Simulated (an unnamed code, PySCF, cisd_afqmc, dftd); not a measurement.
Species: C₂Cl₄, charge 0, singlet. C2Cl4 (SMILES C(Cl)(=C(Cl)Cl)Cl).
B3LYP-D3(BJ)/def2-TZVP minimum from the unnamed code:
```xyz
6

C     -0.0004    -0.0005     0.6696
C      0.0004     0.0005    -0.6696
Cl     0.0045     1.4501     1.5909
Cl    -0.0065    -1.4527     1.5885
Cl    -0.0045    -1.4501    -1.5909
Cl     0.0065     1.4527    -1.5885
```
Charge 0, spin multiplicity 1.

Quantity: enthalpy of formation at 298 K (by atomisation, with rigid-rotor harmonic-oscillator terms from PySCF's Hessian at B3LYP-D3(BJ)/def2-TZVP and the atoms' measured values of the G2/97 table; no spin-orbit terms), in kJ/mol. UHF or UKS for unpaired electrons; spin-orbit terms are left out. Cores are frozen in correlated methods. Rows without X2C or -DK are non-relativistic. The Monte Carlo rows (phaseless AFQMC, CISD trial, step 0.005/hartree) carry one-sigma bars that omit the constraint's bias. Outlying blocks are dropped, and bars are widened where a walk drifts. Over all cases where full CI ran beside it in this data, AFQMC minus full CI had a median of +0.1 mEh and passed +0.4 mEh in a tenth of the cases. CBS(X,Y): correlation extrapolated as X^-3, Hartree-Fock from the larger set. A bracket is a step between two methods taken in the basis named. The functionals are non-relativistic, so their misses hold any scalar relativity. Double hybrids freeze cores in their MP2 part. 'core' is core correlation in cc-pwCVTZ (1s frozen past Ne), 'X2C' scalar relativity in cc-pVTZ-DK, both at CCSD(T). The restricted determinant of C2Cl4 (ClC(Cl)=C(Cl)Cl, singlet) is unstable towards broken spin symmetry in at least one set run.

Measured: -3.0 kcal/mol, -12.6 kJ/mol (G2/97 table in ASE (Curtiss et al.)); atomic spin-orbit terms, which the calculations lack, would raise the computed values.

```csv
level,program,enthalpy of formation at 298 K (kJ/mol),error against that value
HF/cc-pV(Q+d)Z,unnamed code,727.2,739.8
PBE0-D3(BJ)/def2-TZVPD,unnamed code + dftd3,-93.8,-81.2
r2SCANh-D4/def2-TZVPD,unnamed code + dftd4,-39.6,-27.0
CAM-B3LYP-D4/def2-TZVPD,unnamed code + dftd4,6.6,19.2
CAM-B3LYP/def2-TZVPD,unnamed code,30.1,42.7
wB97X-V/def2-TZVPD,unnamed code,-32.2,-19.6
B2GP-PLYP/def2-TZVPD,unnamed code,15.5,28.1
CCSD/cc-pV(Q+d)Z,unnamed code,97.4,110.0
"CCSD/CBS(cc-pV(T+d)Z,cc-pV(Q+d)Z)",unnamed code,64.1,76.7
CCSD(T)/cc-pV(Q+d)Z,unnamed code,12.3,24.9
"CCSD(T)/CBS(cc-pV(T+d)Z,cc-pV(Q+d)Z) + core + X2C",unnamed code,-33.6,-21.0
AFQMC/CISD/cc-pV(T+d)Z,cisd_afqmc,62.5 ± 1.6,75.1
"CCSD(T)/CBS(cc-pV(T+d)Z,cc-pV(Q+d)Z) + [AFQMC/CISD - CCSD(T)]/cc-pV(T+d)Z",unnamed code + cisd_afqmc,-30.3 ± 1.6,-17.7
```

The highest level lies well below the tabulated value, which was not checked at its source. Much of this gap comes from the atomic spin-orbit terms left out, chiefly those of the four chlorine atoms. The rest may lie in the calculation or in the table.
